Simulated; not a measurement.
Q: Cs (bcc (W type), Im-3m) is relaxed with r²SCAN+D4 (plane waves, PAW). What lattice parameters of the conventional cell result?

A: a = 6.244 Å.

Measured, for comparison: a (Å) 6.039 [static lattice; 0 K; as given in Gábor I. Csonka, John P. Perdew, Adrienn Ruzsinszky et al., Physical Review B (2009), arXiv:0903.4037] against 6.244. The calculation is for a static lattice.

Symmetry was held in the r²SCAN+D4 relaxation. The pairwise dispersion correction was not fitted to metals. Scalar-relativistic: spin–orbit coupling is off unless named, which matters more the heavier the elements.

Potentials: the later of the program's two PAW sets.
